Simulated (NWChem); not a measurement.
# C2H8Si (dimethylsilane) at TPSSh/3-21G

What is the vertical ionisation energy of C2H8Si (dimethylsilane) at TPSSh/3-21G? 

Program for the calculation: NWChem 7.3.0.

1 further run of the same task is left out (it didn't finish).

**What was measured.**

NIST CCCBDB quotes, for the gas: dipole moment 0.75 D.

How close the calculation comes is told below.

## (1) The structure to begin with

C2H8Si: 11 atoms, total charge 0, spin state singlet. As SMILES, `C[SiH2]C`. The coordinates come from a PBE0-D4/def2-TZVP relaxation.

Bond lengths: C1–Si2 1.872 Å, Si2–C3 1.872 Å, C1–H4 1.092 Å, C1–H5 1.093 Å, C1–H6 1.093 Å, Si2–H7 1.491 Å, Si2–H8 1.491 Å, C3–H9 1.093 Å, C3–H10 1.092 Å, C3–H11 1.093 Å. Some angles: C1–Si2–C3 111.5°, C1–Si2–H7 109.5°, C1–Si2–H8 109.5°, C3–Si2–H7 109.5°, C3–Si2–H8 109.5°, Si2–C1–H4 111.0°, Si2–C1–H5 110.9°, Si2–C1–H6 110.9°, Si2–C3–H9 110.9°, Si2–C3–H10 111.0°.

## (2) A single-point energy at TPSSh/3-21G

Input file struct.nw:

```
start struct
title "C2H8Si TPSSh"
memory total 2200 mb

geometry units angstroms noautosym nocenter noautoz
  C     -1.050200     0.967200    -0.661200
  Si    -0.309200    -0.653200    -0.087600
  C      1.346600    -0.392300     0.745700
  H     -2.015800     0.806900    -1.146100
  H     -0.391700     1.464600    -1.377800
  H     -1.204900     1.644900     0.182100
  H     -0.139900    -1.564200    -1.256100
  H     -1.245100    -1.319300     0.863300
  H      2.058200     0.075200     0.060400
  H      1.772600    -1.342000     1.077400
  H      1.244800     0.255200     1.620300
end

basis spherical bse
  * library 3-21G
end

dft
  xc xctpssh
  mult 1
  grid fine
  convergence energy 1e-08
  iterations 100
  mulliken
  noprint "final vectors analysis"
end

task dft energy
```

Run with:

```bash
$ nwchem struct.nw > struct.out
```

Standard output:

```text
[...]
          Wavefunction type:  closed shell.
          No. of atoms     :    11
          No. of electrons :    34
[...]
          Charge           :     0
          Spin multiplicity:     1
[...]
          AO basis - number of functions:    47
[...]
              XC Information
              --------------
                  TPSS hybrid Method XC Functional
                     Hartree-Fock (Exact) Exchange  0.100
                  TPSS metaGGA Exchange Functional  0.900
             TPSS03 metaGGA Correlation Functional  1.000
[...]
 d= 0,ls=0.0,diis     1   -368.5637840649 -4.83D+02  8.48D-03  2.15D-01     1.4
[...]
 d= 0,ls=0.0,diis     7   -368.5893517894 -1.07D-09  3.83D-07  1.17D-10     8.8
         Total DFT energy =     -368.589351789355
      One electron energy =     -732.725559938217
           Coulomb energy =      284.694910565291
    Exchange-Corr. energy =      -34.717214906027
 Nuclear repulsion energy =      114.158512489598
[...]
      Total Density - Mulliken Population Analysis
     ---------------------------------------------
    Atom       Charge   Shell Charges
 -----------   ------   -------------------------------------------------------
    1 C    6     7.00   1.99  0.35  1.65  1.21  1.80
    2 Si  14    13.03   2.00  1.97  5.85  0.71  1.60  0.43  0.47
    3 C    6     7.00   1.99  0.35  1.65  1.21  1.80
    4 H    1     0.78   0.47  0.31
    5 H    1     0.78   0.47  0.32
    6 H    1     0.78   0.47  0.32
    7 H    1     1.15   0.44  0.71
    8 H    1     1.15   0.44  0.71
    9 H    1     0.78   0.47  0.32
   10 H    1     0.78   0.47  0.31
[...]
```

Run time: 9.6 s. Hardware: 1 thread of Intel Xeon Platinum 8375C at 2.90GHz (Ice Lake), shared host; peak memory 0.11 GiB.

## (3) The doublet cation

Input file run.nw:

```
start run
title "C2H8Si"
memory total 2200 mb
charge 1

geometry units angstroms noautosym nocenter noautoz
C     -1.050200     0.967200    -0.661200
Si    -0.309200    -0.653200    -0.087600
C      1.346600    -0.392300     0.745700
H     -2.015800     0.806900    -1.146100
H     -0.391700     1.464600    -1.377800
H     -1.204900     1.644900     0.182100
H     -0.139900    -1.564200    -1.256100
H     -1.245100    -1.319300     0.863300
H      2.058200     0.075200     0.060400
H      1.772600    -1.342000     1.077400
H      1.244800     0.255200     1.620300
end

basis "ao basis" spherical bse
* library 3-21G
end

dft
xc xctpssh
mult 2
grid fine
convergence energy 1e-08
iterations 100
mulliken
print low
end

task dft energy
```

Run with:

```bash
$ nwchem run.nw > run.out
```

Standard output:

```text
[...]
 d= 0,ls=0.0,diis     1   -368.0759849747 -4.82D+02  1.31D-02  2.43D-01     2.5
[...]
 d= 0,ls=0.5,diis    33   -368.1870918887 -8.43D-09  2.34D-08  2.24D-09    68.2
[...]
         Total DFT energy =     -368.187091894292
      One electron energy =     -724.066997392018
           Coulomb energy =      276.095311702996
    Exchange-Corr. energy =      -34.373918694868
 Nuclear repulsion energy =      114.158512489598
[...]
      Total Density - Mulliken Population Analysis
     ---------------------------------------------
    Atom       Charge   Shell Charges
 -----------   ------   -------------------------------------------------------
    1 C    6     6.99   1.99  0.37  1.63  1.27  1.74
    2 Si  14    12.95   2.00  1.97  5.85  0.79  1.61  0.40  0.33
    3 C    6     6.99   1.99  0.37  1.63  1.27  1.74
    4 H    1     0.64   0.44  0.20
    5 H    1     0.67   0.46  0.22
    6 H    1     0.67   0.46  0.22
    7 H    1     1.05   0.43  0.61
    8 H    1     1.05   0.43  0.61
    9 H    1     0.67   0.46  0.22
   10 H    1     0.64   0.44  0.20
[...]
      <S2> =      0.7552 (Exact =     0.7500)
[...]
```

Wall time 71 s (1 thread of Intel Xeon Platinum 8375C at 2.90GHz (Ice Lake), shared host); peak memory 0.12 GiB.

## (4) What came out

At TPSSh/3-21G:

| quantity | value |
| --- | --- |
| singlet C2H8Si: total energy | -368.58935 Eh |
| singlet C2H8Si: dipole moment | 0.78 D |
| doublet cation: total energy | -368.18709 Eh |
| doublet cation: ⟨S²⟩ | 0.755 |
| vertical ionisation energy (to the doublet cation) | 10.946 eV |

In words: Removing an electron at fixed nuclei costs 10.95 eV (1056 kJ/mol). Mulliken charges (singlet C2H8Si) run from -1.00 on C1 to +0.97 on Si2; they depend strongly on the basis. At TPSSh/3-21G: The measured dipole moment is 0.75 D (NIST CCCBDB); the computed value is 0.03 D (4 %) too high.
